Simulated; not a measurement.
**Al₂H₂ (triplet): one geometry, many settings at distance Al1–Al2 = 3.145 Å**

Aim: run Al₂H₂ (triplet) at one geometry under a spread of methods and options, and see what each costs and gives.

Method: the settings change from run to run; program: unnamed code, Gaussian basis.

20 further runs of the same task are left out: 16 that didn't finish, 4 set aside as unsound or not needed.

### Step 1. The system

The geometry derives from a PBE0/def2-TZVP stationary point (not a proven minimum). One bond is set to the value named and the two fragments are kept rigid.

4 atoms, charge 0, spin multiplicity 3.

Atoms are counted from 1 here; the program's logs count them from 0.

Bond lengths: Al1–H3 1.575 Å, Al2–H4 1.575 Å.

### Step 2. NEVPT2(2,7)/def2-mTZVP

in.yaml reads:

```yaml
crystal:
  periodic: [false, false, false]
  atoms:
    - {symbol: Al, position_ang: [0.000000, 0.000000, 1.572500]}
    - {symbol: Al, position_ang: [0.000000, 0.000000, -1.572500]}
    - {symbol: H, position_ang: [0.000000, 0.000000, 3.147043]}
    - {symbol: H, position_ang: [0.000000, 0.000000, -3.147043]}
basis:
  gaussian: {orbitals: def2-mTZVP}
magnetization: {spin_polarized: false, initial_magnetization: 2}
correlation: {method: sc_nevpt2, electrons: valence, active_space: {window: {electrons: 2, orbitals: 7}}}
```

Command:

```sh
$ dft run in.yaml --threads 1 --pin off --events-out ev --progress --plain --max-ram 2393MiB
```

What it wrote:

```text
Functional definition: HF
  name "HF"
  cite "Fock, Z. Phys. 61, 126 (1930) doi:10.1007/BF01340294"
  parent pbe
  exchange = exact_x
  correlation = 0
458 factors; integrals over basis functions are off by at most 6.6e-4 eV
mean field evaluation 1: about -13192.9040 eV, gradient 7.0e0 eV
mean field evaluation 2: about -13193.0426 eV, gradient 7.5e0 eV
mean field evaluation 4: about -13193.6693 eV, gradient 6.0e-1 eV
mean field evaluation 8: about -13193.6797 eV, gradient 8.1e-2 eV
mean field evaluation 16: about -13193.6797 eV, gradient 5.9e-5 eV
mean field evaluation 32: about -13192.9040 eV, gradient 7.0e0 eV
mean field evaluation 64: about -13192.7741 eV, gradient 7.4e-1 eV
mean field evaluation 96: about -13193.7334 eV, gradient 3.7e-1 eV
mean field evaluation 128: about -13193.0104 eV, gradient 1.1e0 eV
mean field evaluation 160: about -13193.5318 eV, gradient 1.3e0 eV
mean field -13193.74647551 eV, -484.8612399325 hartree, gradient 2.4e-6 eV, S^2 2.000000; 14 other end points of the search recorded, 0 dependent functions left out
reference -13193.67974480 eV, -484.8587876240 hartree; 15, 13 occupied and 35, 37 virtual orbitals, 458 factors
state -13193.82683607 eV, -484.8641931285 hartree
state -13193.82683607 eV, -484.8641931285 hartree; corrected -13195.77654689 eV, -484.9358436795 hartree
WARN: 1 active orbitals are nearly empty or full. The corrections depend on them more than the energy does, and are more stable in an active space without them
Total energy: -13195.77654689 eV, -484.9358436795 hartree
```

Wall time 15 s (1 thread of Arm Neoverse N1, shared host).

From the report: 24 determinants; active occupations 0.99, 0.99, 0.01, 0.01, 0.00, 0.00, 0.00. The report marks this result as in doubt.

### Step 3. CCSDT(Q) on ROHF/cc-pVDZ

Edit in.yaml of step 2 so:

```diff
@@ -8,4 +8,6 @@
 basis:
-  gaussian: {orbitals: def2-mTZVP}
+  gaussian: {orbitals: cc-pVDZ}
 magnetization: {spin_polarized: false, initial_magnetization: 2}
-correlation: {method: sc_nevpt2, electrons: valence, active_space: {window: {electrons: 2, orbitals: 7}}}
+correlation: {method: ccsdt_q, electrons: valence}
+accuracy: high
+scf: {lower_state_search: light}
```

Same command.

What it wrote:

```text
Functional definition: HF
  name "HF"
  cite "Fock, Z. Phys. 61, 126 (1930) doi:10.1007/BF01340294"
  parent pbe
  exchange = exact_x
  correlation = 0
905 factors; integrals over basis functions are off by at most 3.7e-9 eV
mean field evaluation 1: about -13193.0897 eV, gradient 6.9e0 eV
mean field evaluation 2: about -13193.0917 eV, gradient 6.9e0 eV
mean field evaluation 4: about -13193.7327 eV, gradient 5.0e-1 eV
mean field evaluation 8: about -13193.7355 eV, gradient 1.3e-4 eV
mean field evaluation 16: about -13193.7355 eV, gradient 3.2e-6 eV
mean field evaluation 32: about -13193.7989 eV, gradient 1.1e-8 eV
mean field evaluation 64: about -13193.7355 eV, gradient 2.7e-4 eV
mean field evaluation 96: about -13192.9161 eV, gradient 2.4e-2 eV
mean field evaluation 128: about -13193.7984 eV, gradient 8.6e-2 eV
mean field evaluation 160: about -13193.7355 eV, gradient 2.2e-2 eV
mean field evaluation 192: about -13193.7355 eV, gradient 7.3e-4 eV
mean field evaluation 224: about -13192.2896 eV, gradient 2.2e-2 eV
mean field evaluation 256: about -13192.1061 eV, gradient 2.8e0 eV
mean field evaluation 288: about -13189.9586 eV, gradient 1.7e-1 eV
mean field evaluation 320: about -13192.8204 eV, gradient 8.3e-3 eV
mean field evaluation 352: about -13192.1627 eV, gradient 1.5e-2 eV
mean field evaluation 384: about -13192.8195 eV, gradient 2.2e-1 eV
mean field evaluation 416: about -13192.1627 eV, gradient 5.3e-2 eV
mean field evaluation 448: about -13193.7355 eV, gradient 4.2e-3 eV
mean field evaluation 480: about -13189.9946 eV, gradient 2.1e-4 eV
mean field evaluation 512: about -13193.7770 eV, gradient 2.5e-1 eV
mean field evaluation 544: about -13192.2882 eV, gradient 3.8e-1 eV
mean field evaluation 576: about -13190.7911 eV, gradient 6.5e0 eV
mean field evaluation 608: about -13189.6136 eV, gradient 6.3e0 eV
mean field evaluation 640: about -13189.9586 eV, gradient 7.2e-3 eV
mean field -13193.79885884 eV, -484.8631649842 hartree, gradient 1.6e-8 eV, S^2 2.000000; 21 other end points of the search recorded, 0 dependent functions left out
mean field evaluation 672: about -13193.9178 eV, gradient 3.2e-1 eV
mean field evaluation 704: about -13193.9210 eV, gradient 1.5e-1 eV
mean field evaluation 736: about -13193.9222 eV, gradient 1.0e-1 eV
determinant -13193.79885884 eV, -484.8631649842 hartree, with singles and doubles -13197.61610770 eV, -485.0034462925 hartree
determinant -13193.73553120 eV, -484.8608377366 hartree, with singles and doubles -13197.63578024 eV, -485.0041692451 hartree
determinant -13192.91620850 eV, -484.8307281826 hartree, with singles and doubles -13196.99903495 eV, -484.9807692872 hartree
determinant -13192.82038416 eV, -484.8272067032 hartree, with singles and doubles -13197.00584093 eV, -484.9810194025 hartree
determinant -13192.28958469 eV, -484.8077001822 hartree, with singles and doubles -13196.18456793 eV, -484.9508381761 hartree
determinant -13192.16273932 eV, -484.8030387011 hartree, with singles and doubles -13196.32053223 eV, -484.9558347721 hartree
determinant -13191.10641465 eV, -484.7642194853 hartree, with singles and doubles -13195.71279784 eV, -484.9335009453 hartree
determinant -13193.79885884 eV, -484.8631649842 hartree, with singles and doubles -13197.62520119 eV, -485.0037804722 hartree
determinant -13193.73553120 eV, -484.8608377366 hartree, with singles and doubles -13197.63586040 eV, -485.0041721907 hartree
mean field evaluation 768: about -13193.7355 eV, gradient 3.1e-8 eV
10 core orbitals not correlated: weight in the atoms' cores, before any rotation towards them, 1.000 or more for the frozen orbitals, at most 0.000 for the correlated occupied ones
reference -13193.73553120 eV, -484.8608377366 hartree; 5, 3 occupied and 31, 33 virtual orbitals, 905 factors
second order -2.87354184 eV of doubles, -0.07042807 eV of singles
cycle   1  -3.58204957 eV  change   -6.4e-1 eV  update   9.3e-2
cycle   2  -4.02140680 eV  change   -4.4e-1 eV  update   5.0e-2
cycle   3  -4.07831502 eV  change   -5.7e-2 eV  update   2.2e-2
cycle   4  -4.09733314 eV  change   -1.9e-2 eV  update   1.1e-2
cycle   5  -4.10242423 eV  change   -5.1e-3 eV  update   4.0e-3
cycle   6  -4.10126673 eV  change    1.2e-3 eV  update   2.2e-3
cycle   7  -4.10089474 eV  change    3.7e-4 eV  update   1.0e-3
cycle   8  -4.10178889 eV  change   -8.9e-4 eV  update   5.0e-4
cycle   9  -4.10203130 eV  change   -2.4e-4 eV  update   2.1e-4
cycle  10  -4.10182702 eV  change    2.0e-4 eV  update   8.6e-5
cycle  11  -4.10179014 eV  change    3.7e-5 eV  update   3.7e-5
cycle  12  -4.10179993 eV  change   -9.8e-6 eV  update   1.4e-5
cycle  13  -4.10181020 eV  change   -1.0e-5 eV  update   6.7e-6
cycle  14  -4.10181688 eV  change   -6.7e-6 eV  update   2.5e-6
cycle  15  -4.10181724 eV  change   -3.6e-7 eV  update   1.1e-6
cycle  16  -4.10181691 eV  change    3.4e-7 eV  update   5.6e-7
cycle  17  -4.10181676 eV  change    1.5e-7 eV  update   2.5e-7
cycle  18  -4.10181672 eV  change    3.9e-8 eV  update   1.4e-7
cycle  19  -4.10181680 eV  change   -7.5e-8 eV  update   8.2e-8
cycle  20  -4.10181687 eV  change   -7.0e-8 eV  update   5.3e-8
cycle  21  -4.10181685 eV  change    1.7e-8 eV  update   3.3e-8
cycle  22  -4.10181684 eV  change    1.4e-8 eV  update   2.9e-8
cycle  23  -4.10181684 eV  change   -3.1e-9 eV  update   1.2e-8
cycle  24  -4.10181684 eV  change    3.8e-9 eV  update   5.9e-9
cycle  25  -4.10181683 eV  change    3.1e-9 eV  update   2.6e-9
cycle  26  -4.10181683 eV  change    1.7e-9 eV  update   1.2e-9
cycle  27  -4.10181683 eV  change   6.4e-10 eV  update  6.1e-10
perturbative correction -0.00932423 eV, -0.0003426593 hartree
Total energy: -13197.84667227 eV, -485.0119193840 hartree
```

It took 37 s on 1 thread of Arm Neoverse N1, shared host; peak memory 0.26 GiB.

From the report: correlation -4.1111 eV; T1 0.027; largest double amplitude 0.21.

### Step 4. BCCD(T) on ROHF/6-31++G**

Edit in.yaml of step 3 so:

```diff
@@ -8,6 +8,5 @@
 basis:
-  gaussian: {orbitals: cc-pVDZ}
+  gaussian: {orbitals: "6-31++G**"}
 magnetization: {spin_polarized: false, initial_magnetization: 2}
-correlation: {method: ccsdt_q, electrons: valence}
+correlation: {method: bccd_t, electrons: outside_noble_gas}
 accuracy: high
-scf: {lower_state_search: light}
```

Launched as before.

What it wrote:

```text
Functional definition: HF
  name "HF"
  cite "Fock, Z. Phys. 61, 126 (1930) doi:10.1007/BF01340294"
  parent pbe
  exchange = exact_x
  correlation = 0
968 factors; integrals over basis functions are off by at most 3.3e-9 eV
mean field evaluation 1: about -13192.2132 eV, gradient 7.3e0 eV
mean field evaluation 2: about -13192.2373 eV, gradient 7.3e0 eV
mean field evaluation 4: about -13192.9564 eV, gradient 5.5e-1 eV
mean field evaluation 8: about -13192.9590 eV, gradient 6.3e-2 eV
mean field evaluation 16: about -13192.9591 eV, gradient 6.3e-5 eV
mean field evaluation 32: about -13192.8826 eV, gradient 1.4e0 eV
mean field evaluation 64: about -13192.9188 eV, gradient 6.0e-1 eV
mean field evaluation 96: about -13191.9775 eV, gradient 1.4e-8 eV
mean field evaluation 128: about -13191.5177 eV, gradient 5.1e0 eV
mean field evaluation 160: about -13193.0159 eV, gradient 5.1e-1 eV
mean field evaluation 192: about -13192.9587 eV, gradient 7.2e-2 eV
mean field evaluation 224: about -13192.8228 eV, gradient 2.9e0 eV
mean field evaluation 256: about -13188.7009 eV, gradient 6.6e0 eV
mean field evaluation 288: about -13192.0904 eV, gradient 4.7e-1 eV
mean field evaluation 320: about -13192.0337 eV, gradient 4.1e0 eV
mean field evaluation 352: about -13192.1496 eV, gradient 4.5e0 eV
mean field evaluation 384: about -13190.7455 eV, gradient 4.4e0 eV
mean field evaluation 416: about -13189.1354 eV, gradient 1.8e-1 eV
mean field evaluation 448: about -13188.9419 eV, gradient 9.8e0 eV
mean field evaluation 480: about -13191.3811 eV, gradient 3.4e0 eV
mean field evaluation 512: about -13190.2936 eV, gradient 8.1e-1 eV
mean field evaluation 544: about -13192.9591 eV, gradient 5.9e-8 eV
mean field evaluation 576: about -13191.4912 eV, gradient 1.3e0 eV
mean field evaluation 608: about -13191.4194 eV, gradient 7.6e-1 eV
mean field evaluation 640: about -13190.2998 eV, gradient 1.2e-2 eV
mean field evaluation 672: about -13192.9591 eV, gradient 4.2e-2 eV
mean field evaluation 704: about -13190.2998 eV, gradient 2.2e-2 eV
mean field evaluation 736: about -13189.0735 eV, gradient 2.2e-1 eV
mean field evaluation 768: about -13189.1524 eV, gradient 1.1e-3 eV
mean field evaluation 800: about -13193.0253 eV, gradient 5.0e-3 eV
mean field evaluation 832: about -13191.4572 eV, gradient 9.7e-1 eV
mean field evaluation 864: about -13191.5176 eV, gradient 1.4e-3 eV
mean field evaluation 896: about -13191.8414 eV, gradient 2.3e0 eV
mean field evaluation 928: about -13189.1570 eV, gradient 9.8e-1 eV
mean field evaluation 960: about -13189.1362 eV, gradient 5.5e-2 eV
mean field evaluation 992: about -13189.3656 eV, gradient 8.3e0 eV
mean field evaluation 1024: about -13193.0235 eV, gradient 1.7e-1 eV
mean field evaluation 1056: about -13191.5176 eV, gradient 4.8e-2 eV
mean field evaluation 1088: about -13192.1085 eV, gradient 2.1e-3 eV
mean field evaluation 1120: about -13189.1632 eV, gradient 7.2e-4 eV
mean field evaluation 1152: about -13190.0241 eV, gradient 8.2e-4 eV
mean field evaluation 1184: about -13191.5176 eV, gradient 2.4e-5 eV
mean field evaluation 1216: about -13192.9591 eV, gradient 1.1e-2 eV
mean field evaluation 1248: about -13191.4257 eV, gradient 9.8e-1 eV
mean field evaluation 1280: about -13190.2998 eV, gradient 4.3e-3 eV
mean field evaluation 1312: about -13189.0668 eV, gradient 4.3e-1 eV
mean field evaluation 1344: about -13189.1524 eV, gradient 1.4e-2 eV
mean field evaluation 1376: about -13189.1632 eV, gradient 4.9e-2 eV
mean field evaluation 1408: about -13188.6399 eV, gradient 4.5e-2 eV
mean field -13193.02534275 eV, -484.8347387922 hartree, gradient 3.1e-8 eV, S^2 2.000000; 22 other end points of the search recorded, 0 dependent functions left out
mean field evaluation 1440: about -13193.0835 eV, gradient 5.2e-1 eV
mean field evaluation 1472: about -13193.0353 eV, gradient 8.0e-1 eV
mean field evaluation 1504: about -13193.1268 eV, gradient 2.0e-1 eV
determinant -13193.02534275 eV, -484.8347387922 hartree, with singles and doubles -13196.54016375 eV, -484.9639060817 hartree
determinant -13192.95908738 eV, -484.8323039522 hartree, with singles and doubles -13196.55852791 eV, -484.9645809522 hartree
determinant -13192.10848057 eV, -484.8010447287 hartree, with singles and doubles -13195.87067240 eV, -484.9393027282 hartree
determinant -13191.97745162 eV, -484.7962295037 hartree, with singles and doubles -13195.87733564 eV, -484.9395475978 hartree
determinant -13191.51761493 eV, -484.7793308168 hartree, with singles and doubles -13195.07211523 eV, -484.9099562938 hartree
determinant -13191.44305634 eV, -484.7765908392 hartree, with singles and doubles -13195.29885496 eV, -484.9182888251 hartree
determinant -13190.29977360 eV, -484.7345759735 hartree, with singles and doubles -13194.62020671 eV, -484.8933489617 hartree
determinant -13190.02410366 eV, -484.7244452901 hartree, with singles and doubles -13193.47935121 eV, -484.8514232954 hartree
determinant -13193.02534275 eV, -484.8347387922 hartree, with singles and doubles -13196.54961604 eV, -484.9642534469 hartree
determinant -13192.95908738 eV, -484.8323039522 hartree, with singles and doubles -13196.55848023 eV, -484.9645791999 hartree
mean field evaluation 1536: about -13192.8453 eV, gradient 2.6e0 eV
10 core orbitals not correlated: weight in the atoms' cores, before any rotation towards them, 1.000 or more for the frozen orbitals, at most 0.000 for the correlated occupied ones
reference -13192.95908738 eV, -484.8323039522 hartree; 5, 3 occupied and 43, 45 virtual orbitals, 968 factors
second order -2.67573571 eV of doubles, -0.06133821 eV of singles
cycle   1  -3.60132233 eV  change   -1.9e-3 eV  update   5.2e-3
cycle   2  -3.59876415 eV  change    2.6e-3 eV  update   2.3e-3
cycle   3  -3.59739922 eV  change    1.4e-3 eV  update   1.1e-3
cycle   4  -3.59741907 eV  change   -2.0e-5 eV  update   3.6e-4
cycle   5  -3.59744721 eV  change   -2.8e-5 eV  update   1.3e-4
cycle   6  -3.59745234 eV  change   -5.1e-6 eV  update   4.9e-5
cycle   7  -3.59745793 eV  change   -5.6e-6 eV  update   1.6e-5
cycle   8  -3.59745871 eV  change   -7.8e-7 eV  update   5.9e-6
cycle   9  -3.59745887 eV  change   -1.7e-7 eV  update   2.2e-6
cycle  10  -3.59745864 eV  change    2.3e-7 eV  update   7.9e-7
cycle  11  -3.59745837 eV  change    2.7e-7 eV  update   2.7e-7
cycle  12  -3.59745828 eV  change    9.1e-8 eV  update   1.0e-7
cycle  13  -3.59745830 eV  change   -1.1e-8 eV  update   4.2e-8
cycle  14  -3.59745833 eV  change   -2.9e-8 eV  update   2.7e-8
cycle  15  -3.59745801 eV  change    3.2e-7 eV  update   1.0e-7
cycle  16  -3.59745792 eV  change    8.4e-8 eV  update   4.3e-8
cycle  17  -3.59745789 eV  change    2.9e-8 eV  update   1.5e-8
cycle  18  -3.59745789 eV  change    6.0e-9 eV  update   5.6e-9
cycle  19  -3.59745789 eV  change    2.0e-9 eV  update   2.1e-9
cycle  20  -3.59745789 eV  change   4.2e-10 eV  update  8.4e-10
perturbative correction -0.14185266 eV, -0.0052129893 hartree
Total energy: -13196.69839793 eV, -484.9697210803 hartree
```

It took 40 s on 1 thread of Arm Neoverse N1, shared host; peak memory 0.27 GiB.

From the report: correlation -3.7393 eV; largest double amplitude 0.16.

### Step 5. All runs side by side

 † marks a result that the program doubts.

| level | correlated | functions | energy (eV) | time |
| --- | --- | --- | --- | --- |
| NEVPT2(2,7)/def2-mTZVP † | valence | 50 | -13195.7765 | 15 s |
| CCSDT(Q) on ROHF/cc-pVDZ | valence | 46 | -13197.8467 | 37 s |
| BCCD(T) on ROHF/6-31++G** | outside noble gas | 58 | -13196.6984 | 40 s |

### Step 6. Results

| quantity | value |
| --- | --- |
| runs | 3 |
| quickest | NEVPT2(2,7)/def2-mTZVP †, 15 s |
| slowest | BCCD(T) on ROHF/6-31++G**, 40 s |

Total energies in different bases, with other cores or another treatment of relativity can't be set against each other. BCCD(T) on ROHF/6-31++G** took 3 times as long as NEVPT2(2,7)/def2-mTZVP †; the jobs differ in more than the method.
